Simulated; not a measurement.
System: skutterudite CoSb₃. Method: r²SCAN (plane waves, PAW).

Settings: plane-wave cutoff 560 eV, 6×6×6 k mesh, Fermi–Dirac smearing 0.01 eV, no spin polarisation, scalar-relativistic PAW data made under PBE.

Shape and atoms are relaxed at each volume.

The direct gap at Γ against volume; x = 100 ln(V/23.208 Å³). One gap is withheld.

```csv
V (Å³/atom),x,gap (eV)
22.280,-4.08,0.571
22.744,-2.02,0.499
23.208,0.00,0.433
23.673,1.98,0.369
24.137,3.92,?
```

Task: Fit a straight line to the rows shown, give the volume deformation potential and predict the withheld gap.

Result: Means of the 4 rows: x̄ = -1.030, ȳ = 0.4680 eV. Σ(x − x̄)(y − ȳ) = -0.6789 and Σ(x − x̄)² = 20.404, so the slope is -0.0333 eV per unit of x, and dE_g/d ln V = -3.3 eV. At x = 3.92: 0.4680 + (-0.0333) × (3.92 − (-1.030)) = 0.303 eV. The run gives 0.309 eV, 0.006 eV above the line, as the curve bends the same way over all rows.

Measured, for comparison: band gap 0.63 eV (temperature not stated, not corrected to a static lattice; as tabulated in Kim et al. (2020), doi:10.1038/s41597-020-00723-8).

Spin–orbit coupling is not included.
